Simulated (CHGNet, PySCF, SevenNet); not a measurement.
## Ladder of methods for the equilibrium lattice constant a of zinc-blende InP

Reference value: 5.858 Å (measured, static lattice: zero-point anharmonic expansion removed; as tabulated in Mejia-Rodriguez and Trickey (2018), arXiv:1807.09216).

Task: Which of these levels comes closest to the reference?
(A) SevenNet-0
(B) Hartree–Fock (PySCF)
(C) CHGNet-r²SCAN
(D) MP2, In 4d shell not correlated (PySCF)

Result: C, CHGNet-r²SCAN

```json
[
 {"level (code)": "CHGNet-r²SCAN", "value (Å)": "5.892", "error (%)": "+0.58"},
 {"level (code)": "SevenNet-0", "value (Å)": "5.957", "error (%)": "+1.69"},
 {"level (code)": "Hartree–Fock (PySCF)", "value (Å)": "5.978 ± 0.02", "error (%)": "+2.05"},
 {"level (code)": "MP2, In 4d shell not correlated (PySCF)", "value (Å)": "5.966 ± 0.02", "error (%)": "+1.84"}
]
```

Closest of the ranked levels: CHGNet-r²SCAN (+0.58 %). Farthest off among them: Hartree–Fock (+2.05 %), though its lead over MP2 is within their bars. Of the ranked levels only CHGNet-r²SCAN lands within 1 %. All 4 levels lie above the reference.

The MP2 value leaves the In 4d shell out of the correlation, so its miss is not that of MP2 with this shell correlated.

A ± on a computed value is a rough bar: the spread of its extrapolation, a floor set from checks against published values, or a statistical error.

Machine-learned potentials (CHGNet-r²SCAN, SevenNet-0) are trained on DFT data: a solid inside that data is no test of them.

Differences are worked out from the printed values.
